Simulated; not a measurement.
Screening note. Between its transverse and longitudinal optical frequencies a polar crystal has a negative permittivity, reflects like a metal and carries surface phonon polaritons.

3C-SiC serves as the reference. Cubic crystals with one infrared-active mode.

Methods, by column: ω_TO: LDA, linear response at the zone centre; ε∞, ε₀: LDA, linear response, mean over directions (which differ by under 30 %).

Runs started from generated or typed cells of the structure named: 3C-SiC. Spin–orbit coupling is left out unless named.

The figures follow from the printed values by these rules: Lyddane–Sachs–Teller: ω_LO = ω_TO √(ε₀/ε∞); surface mode against vacuum, where ε = −1: ω_TO √((ε₀ + 1)/(ε∞ + 1)); wavelength = 10⁴/wavenumber; width = (ω_LO − ω_TO)/ω_TO.

```
crystal            ω_TO (cm⁻¹)    ε∞  ε₀ (static)  measured ω_TO (cm⁻¹)  ω_LO by LST (cm⁻¹)  surface mode (cm⁻¹)  surface-mode wavelength (μm)  band width (%)
-----------------  -----------  ----  -----------  --------------------  ------------------  -------------------  ----------------------------  --------------
BaF2 (fluorite)            200  2.47         7.67                     –               352.4                316.1                          31.6              76
NaF (rock salt)            275  1.93         4.65                   251               426.9                381.9                          26.2              55
3C-SiC, reference          797  6.93         10.3                   796               971.7                951.4                          10.5              22
KF (rock salt)             211  2.10         5.43                   202               339.3                303.9                          32.9              34
CdF2 (fluorite)            237  2.93         7.95                     –                 390                357.7                          28.0              65
```

One entry in the column «band width (%)» was worked out wrongly. Which, and what should it be?

The row of KF shows 34. From its own inputs, band width: 100 × (339.3 − 211)/211 = 61 %. The other rows agree with the rules.

With the correction: By band width (highest first): BaF2 (76 ± 5.7), CdF2 (65 ± 5.3) ≈ KF (61 ± 5.2) ≈ NaF (55 ± 5.0), 3C-SiC (22 ± 3.9). The ± follows from allowances picked for this note (ε∞ 4 %, ε₀ 5 %, 0.5 % on the figure itself), carried to first order and added in quadrature; ≈ joins neighbours closer than their two ± added in quadrature. On this figure 4 of 4 candidates do clearly better than the reference.

ω_TO, computed minus measured: NaF +10 %, 3C-SiC +0 %, KF +4 %. The miss passes 2.5 times the allowance (10 % at least for gaps, and where none is set) for NaF; the cause may lie in the method, in the phase or state computed, or in the measured entry.

Damping, which sets the quality of the modes, is not computed. Where several phases of a formula are at hand, those over 0.1 eV/atom above the lowest were not drawn (by r²SCAN where it compared them, else by the largest value; a layered or molecular lowest phase counts only with a dispersion term); other phases could lie lower still. Rows were sampled with a lean to familiar crystals, related or not, whatever their agreement with measurement; tables with many equal figures were not kept. Limits of the draw: cubic crystals with one polar mode, ε₀ over 1.03 ε∞; for ε, a gap over 0.5 eV at its level, values under 300, no layered crystals; no unfamiliar magnets, and cubic perovskites only if shown or known to be stable. As a rule kept out of such tables: 4f compounds, open-shell compounds run without a Hubbard term, cells found unstable in the tests at hand, cells close to a higher symmetry, and runs set to a pressure or over 12 % in volume from the crystal's fullest run. A dash marks a value that is not given here.

A measured value of the kinds listed is shown where the reference table holds a checked lead value of that kind for the structure, not marked there as doubtful, approximate or recalled, whatever its agreement with ours; values from the Materials Project, the COD, web pages and sources after 2024 are not used, and direct gaps only where our runs find the gap direct. Sources of the measured entries: NaF ω_TO (temperature not stated), KF ω_TO (temperature not stated), as given in arXiv:2311.05107. 3C-SiC ω_TO (temperature not stated), as given in Wang et al. 1996, arXiv:mtrl-th/9510002. Differences from them hold thermal and zero-point effects unless the basis says static lattice.
